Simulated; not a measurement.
# Al2H (doublet): wave-function methods side by side at distance Al1–H3 = 5.455 Å, cc-pVDZ

Aim: climb from Hartree-Fock through coupled cluster and multireference methods for Al2H (doublet) at one geometry and basis, and see what each rung misses.

Program: an electronic-structure code, Gaussian basis. Level of theory: cc-pVDZ, core rule «outside noble gas», up to 10 orbitals frozen. These are calculated values, not measurements.

The runs, in order: UHF; CCSD(T) on ROHF; CCSD(T) on UHF; BCCD(T) on ROHF; CISD; CCSDT(Q) on ROHF; CCSDT(Q) on UHF; CASSCF and MRCISD+Q, 3 electrons in 3 orbitals; CASSCF and NEVPT2, 3 electrons in 3 orbitals; CASSCF and MRCISD+Q, 7 electrons in 9 orbitals; CASSCF and NEVPT2, 7 electrons in 9 orbitals.

15 further runs of the same task are left out: 13 that didn't finish, 2 set aside as unsound or not needed.

## (1) What is computed

The geometry derives from a PBE0/def2-TZVP stationary point (not a proven minimum). One bond is set to the value named and the two fragments are kept rigid.

3 atoms, charge 0, spin multiplicity 2.

Atoms are counted from 1 here; the program's logs count them from 0.

Bond lengths: Al1–Al2 2.677 Å.

As a file:

```xyz
3

Al    0.0000    0.0000   -0.9260
Al    0.0000    0.0000   -3.6030
H     0.0000    0.0000    4.5290
```

In the tables R marks a restricted open-shell determinant and U an unrestricted one; 'valence' is the active space of 7 electrons in 9 orbitals; 'pair' is the active space of 3 electrons in 3 orbitals; energies count from the table's Hartree-Fock row.

## (2) UHF

File in.yaml:

```yaml
crystal:
  periodic: [false, false, false]
  atoms:
    - {symbol: Al, position_ang: [0.000000, 0.000000, -0.926021]}
    - {symbol: Al, position_ang: [0.000000, 0.000000, -3.602959]}
    - {symbol: H, position_ang: [0.000000, 0.000000, 4.528979]}
basis:
  gaussian: {orbitals: cc-pVDZ}
magnetization: {spin_polarized: true, initial_magnetization: 1}
hamiltonian: {xc: hf}
output: {orbitals: {seedname: orbitals}}
```

The run is started by

```
$ dft run in.yaml --threads 1 --pin off --events-out ev --progress --plain --max-ram 2393MiB
```

Log, cut to the lines that bear on the results:

```text
Functional definition: HF
  name "HF"
  cite "Fock, Z. Phys. 61, 126 (1930) doi:10.1007/BF01340294"
  parent pbe
[...]
406 factors; integrals over basis functions are off by at most 7.1e-4 eV
[...]
mean field -13177.79690975 eV, -484.2751042016 hartree, gradient 1.9e-6 eV, S^2 1.960935; 10 other end points of the search recorded, 0 dependent functions left out
reference -13177.79690975 eV, -484.2751042016 hartree; 14, 13 occupied and 27, 28 virtual orbitals, 406 factors
Total energy: -13177.79690975 eV, -484.2751042016 hartree
```

Wall time 1.9 s (1 thread of Intel Xeon Platinum 8488C, shared host).

From the report: ⟨S²⟩ of the determinant 1.961 (pure doublet: 0.75). The determinant is far from a pure spin state, so its energy mixes those of several spin states (harmless only where they are near-degenerate, as at dissociation).

## (3) CCSD(T) on ROHF

in.yaml, as its differences from that of step 2:

```diff
@@ -8,4 +8,4 @@
   gaussian: {orbitals: cc-pVDZ}
-magnetization: {spin_polarized: true, initial_magnetization: 1}
-hamiltonian: {xc: hf}
-output: {orbitals: {seedname: orbitals}}
+magnetization: {spin_polarized: false, initial_magnetization: 1}
+correlation: {method: ccsd_t, electrons: outside_noble_gas}
+output: {forces: true}
```

Launched as before.

Log, cut to the lines that bear on the results:

```text
Functional definition: HF
  name "HF"
  cite "Fock, Z. Phys. 61, 126 (1930) doi:10.1007/BF01340294"
  parent pbe
[...]
406 factors; integrals over basis functions are off by at most 7.1e-4 eV
[...]
mean field -13176.90443532 eV, -484.2423063715 hartree, gradient 1.0e-6 eV, S^2 0.750000; 12 other end points of the search recorded, 0 dependent functions left out
[...]
determinant -13176.90443532 eV, -484.2423063715 hartree, with singles and doubles -13180.15482636 eV, -484.3617560391 hartree
determinant -13176.38452266 eV, -484.2231999337 hartree, with singles and doubles -13180.00395664 eV, -484.3562116790 hartree
determinant -13173.86879641 eV, -484.1307486990 hartree, with singles and doubles -13179.20473317 eV, -484.3268407582 hartree
determinant -13173.48299901 eV, -484.1165709061 hartree, with singles and doubles -13178.94974932 eV, -484.3174702745 hartree
[...]
unrestricted determinant -13177.79690975 eV, -484.2751042017 hartree, S^2 1.9609
10 core orbitals not correlated: weight in the atoms' cores, before any rotation towards them, 1.000 or more for the frozen orbitals, at most 0.000 for the correlated occupied ones
reference -13176.90443532 eV, -484.2423063715 hartree; 4, 3 occupied and 27, 28 virtual orbitals, 406 factors
second order -2.25672774 eV of doubles, -0.00005399 eV of singles
cycle   1  -3.25606830 eV  change   -2.5e-7 eV  update   3.4e-6
[...]
cycle   9  -3.25606644 eV  change   5.8e-10 eV  update   6.4e-8
perturbative correction -0.10042227 eV, -0.0036904505 hartree
[...]
Total energy: -13180.26092404 eV, -484.3656550567 hartree
Atom 0 at     0.000000     0.000000    -0.926021 Å, force     0.000000     0.000000     1.403890 eV/Å
Atom 1 at     0.000000     0.000000    -3.602959 Å, force    -0.000000    -0.000000    -1.403680 eV/Å
Atom 2 at     0.000000     0.000000     4.528979 Å, force    -0.000000    -0.000000    -0.000210 eV/Å
Dipole moment:    -0.000000    -0.000000    -0.002082 e Å
```

It took 4.6 s on 1 thread of Intel Xeon Platinum 8488C, shared host.

From the report: correlation -3.3565 eV; T1 0.017; largest double amplitude 0.14.

## (4) CCSD(T) on UHF

in.yaml, as its differences from that of step 3:

```diff
@@ -8,3 +8,3 @@
   gaussian: {orbitals: cc-pVDZ}
-magnetization: {spin_polarized: false, initial_magnetization: 1}
+magnetization: {spin_polarized: true, initial_magnetization: 1}
 correlation: {method: ccsd_t, electrons: outside_noble_gas}
```

Launched as before.

Log, cut to the lines that bear on the results:

```text
Functional definition: HF
  name "HF"
  cite "Fock, Z. Phys. 61, 126 (1930) doi:10.1007/BF01340294"
  parent pbe
[...]
406 factors; integrals over basis functions are off by at most 7.1e-4 eV
[...]
mean field -13177.79690975 eV, -484.2751042016 hartree, gradient 1.9e-6 eV, S^2 1.960935; 35 other end points of the search recorded, 0 dependent functions left out
determinant -13177.79690975 eV, -484.2751042016 hartree, with singles and doubles -13180.48552586 eV, -484.3739090212 hartree
determinant -13177.74670516 eV, -484.2732592170 hartree, with singles and doubles -13180.68954691 eV, -484.3814066568 hartree
determinant -13177.68532963 eV, -484.2710037078 hartree, with singles and doubles -13180.49200103 eV, -484.3741469795 hartree
determinant -13177.68420260 eV, -484.2709622905 hartree, with singles and doubles -13180.49080948 eV, -484.3741031909 hartree
[...]
10 core orbitals not correlated: weight in the atoms' cores, before any rotation towards them, 1.000 or more for the frozen orbitals, at most 0.000 for the correlated occupied ones
reference -13177.74670516 eV, -484.2732592170 hartree; 4, 3 occupied and 27, 28 virtual orbitals, 406 factors
second order -2.11317824 eV of doubles, -0.00000000 eV of singles
cycle   1  -2.94247713 eV  change   -2.5e-6 eV  update   5.3e-6
[...]
cycle  16  -2.94247948 eV  change    4.4e-8 eV  update   6.5e-8
perturbative correction -0.12013880 eV, -0.0044150194 hartree
[...]
Total energy: -13180.80932343 eV, -484.3858083628 hartree
Atom 0 at     0.000000     0.000000    -0.926021 Å, force     0.000000     0.000000     0.368530 eV/Å
Atom 1 at     0.000000     0.000000    -3.602959 Å, force     0.000000    -0.000000    -0.367009 eV/Å
Atom 2 at     0.000000     0.000000     4.528979 Å, force    -0.000000     0.000000    -0.001521 eV/Å
Dipole moment:    -0.000000     0.000000    -0.001326 e Å
```

Wall time 11 s (1 thread of Intel Xeon Platinum 8488C, shared host).

From the report: ⟨S²⟩ of the determinant 1.784 (pure doublet: 0.75); correlation -3.0626 eV; T1 0.021; largest double amplitude 0.10. The determinant is far from a pure spin state, so its energy mixes those of several spin states (harmless only where they are near-degenerate, as at dissociation).

## (5) BCCD(T) on ROHF

in.yaml, as its differences from that of step 4:

```diff
@@ -8,4 +8,3 @@
   gaussian: {orbitals: cc-pVDZ}
-magnetization: {spin_polarized: true, initial_magnetization: 1}
-correlation: {method: ccsd_t, electrons: outside_noble_gas}
-output: {forces: true}
+magnetization: {spin_polarized: false, initial_magnetization: 1}
+correlation: {method: bccd_t, electrons: outside_noble_gas}
```

Launched as before.

Log, cut to the lines that bear on the results:

```text
Functional definition: HF
  name "HF"
  cite "Fock, Z. Phys. 61, 126 (1930) doi:10.1007/BF01340294"
  parent pbe
[...]
406 factors; integrals over basis functions are off by at most 7.1e-4 eV
[...]
mean field -13176.90443532 eV, -484.2423063715 hartree, gradient 1.0e-6 eV, S^2 0.750000; 12 other end points of the search recorded, 0 dependent functions left out
[...]
determinant -13176.90443532 eV, -484.2423063715 hartree, with singles and doubles -13180.15482636 eV, -484.3617560391 hartree
determinant -13176.38452266 eV, -484.2231999337 hartree, with singles and doubles -13180.00395664 eV, -484.3562116790 hartree
determinant -13173.86879641 eV, -484.1307486990 hartree, with singles and doubles -13179.20473317 eV, -484.3268407582 hartree
determinant -13173.48299901 eV, -484.1165709061 hartree, with singles and doubles -13178.94974932 eV, -484.3174702745 hartree
determinant -13176.90443532 eV, -484.2423063715 hartree, with singles and doubles -13180.16050337 eV, -484.3619646653 hartree
determinant -13176.38452266 eV, -484.2231999337 hartree, with singles and doubles -13180.00977311 eV, -484.3564254301 hartree
unrestricted determinant -13177.79690975 eV, -484.2751042017 hartree, S^2 1.9609
10 core orbitals not correlated: weight in the atoms' cores, before any rotation towards them, 1.000 or more for the frozen orbitals, at most 0.000 for the correlated occupied ones
reference -13176.90443532 eV, -484.2423063715 hartree; 4, 3 occupied and 27, 28 virtual orbitals, 406 factors
second order -2.25672774 eV of doubles, -0.00005399 eV of singles
cycle   1  -3.25506212 eV  change    1.0e-3 eV  update   3.5e-3
[...]
cycle   9  -3.25374638 eV  change    2.5e-6 eV  update   8.1e-6
perturbative correction -0.10272961 eV, -0.0037752437 hartree
Total energy: -13180.26091132 eV, -484.3656545892 hartree
```

Run time: 4.3 s. Hardware: 1 thread of Intel Xeon Platinum 8488C, shared host.

From the report: correlation -3.3565 eV; largest double amplitude 0.14.

## (6) CISD

in.yaml, as its differences from that of step 5:

```diff
@@ -9,2 +9,2 @@
 magnetization: {spin_polarized: false, initial_magnetization: 1}
-correlation: {method: bccd_t, electrons: outside_noble_gas}
+correlation: {active_space: {ras: {orbitals: [3, 1, 27], electrons: 7, max_holes: 2, max_particles: 2}, fixed_orbitals: true}}
```

Launched as before.

Log, cut to the lines that bear on the results:

```text
Functional definition: HF
  name "HF"
  cite "Fock, Z. Phys. 61, 126 (1930) doi:10.1007/BF01340294"
  parent pbe
[...]
406 factors; integrals over basis functions are off by at most 7.1e-4 eV
[...]
mean field -13176.90443532 eV, -484.2423063715 hartree, gradient 1.0e-6 eV, S^2 0.750000; 11 other end points of the search recorded, 0 dependent functions left out
reference -13176.90443532 eV, -484.2423063715 hartree; 14, 13 occupied and 27, 28 virtual orbitals, 406 factors
state -13179.88295135 eV, -484.3517648165 hartree
Total energy: -13179.88295135 eV, -484.3517648165 hartree
```

It took 1.1 s on 1 thread of Intel Xeon Platinum 8488C, shared host.

From the report: 5,355 determinants.

## (7) CCSDT(Q) on ROHF

in.yaml, as its differences from that of step 6:

```diff
@@ -9,2 +9,2 @@
 magnetization: {spin_polarized: false, initial_magnetization: 1}
-correlation: {active_space: {ras: {orbitals: [3, 1, 27], electrons: 7, max_holes: 2, max_particles: 2}, fixed_orbitals: true}}
+correlation: {method: ccsdt_q, electrons: outside_noble_gas}
```

The command is unchanged.

Log, cut to the lines that bear on the results:

```text
Functional definition: HF
  name "HF"
  cite "Fock, Z. Phys. 61, 126 (1930) doi:10.1007/BF01340294"
  parent pbe
[...]
719 factors; integrals over basis functions are off by at most 1.0e-7 eV
[...]
mean field -13176.90445235 eV, -484.2423069971 hartree, gradient 8.5e-7 eV, S^2 0.750000; 12 other end points of the search recorded, 0 dependent functions left out
[...]
determinant -13176.90445235 eV, -484.2423069971 hartree, with singles and doubles -13180.15486878 eV, -484.3617575980 hartree
determinant -13176.38452707 eV, -484.2232000955 hartree, with singles and doubles -13180.00397911 eV, -484.3562125048 hartree
determinant -13173.86874515 eV, -484.1307468154 hartree, with singles and doubles -13179.20472400 eV, -484.3268404214 hartree
determinant -13173.48299211 eV, -484.1165706525 hartree, with singles and doubles -13178.94975303 eV, -484.3174704110 hartree
determinant -13176.90445235 eV, -484.2423069971 hartree, with singles and doubles -13180.16054510 eV, -484.3619661987 hartree
determinant -13176.38452707 eV, -484.2232000955 hartree, with singles and doubles -13180.00979412 eV, -484.3564262023 hartree
[...]
unrestricted determinant -13177.79693320 eV, -484.2751050636 hartree, S^2 1.9609
10 core orbitals not correlated: weight in the atoms' cores, before any rotation towards them, 1.000 or more for the frozen orbitals, at most 0.000 for the correlated occupied ones
reference -13176.90445235 eV, -484.2423069971 hartree; 4, 3 occupied and 27, 28 virtual orbitals, 719 factors
second order -2.25677711 eV of doubles, -0.00005396 eV of singles
cycle   1  -2.86084514 eV  change   -6.0e-1 eV  update   1.0e-1
[...]
cycle  26  -3.41703269 eV  change   -7.3e-8 eV  update   1.6e-7
perturbative correction -0.02538692 eV, -0.0009329521 hartree
WARN: in the space of 8 natural orbitals, full CI finds another state of this spin 0.166 eV below this run's state, or below the method's energy where it doesn't find this run's state
Total energy: -13180.34687195 eV, -484.3688135843 hartree
```

Run time: 9 s. Hardware: 1 thread of Intel Xeon Platinum 8488C, shared host.

From the report: correlation -3.4424 eV; T1 0.016; largest double amplitude 0.33. The report marks this result as in doubt.

(Continued in part 2 of 2.)
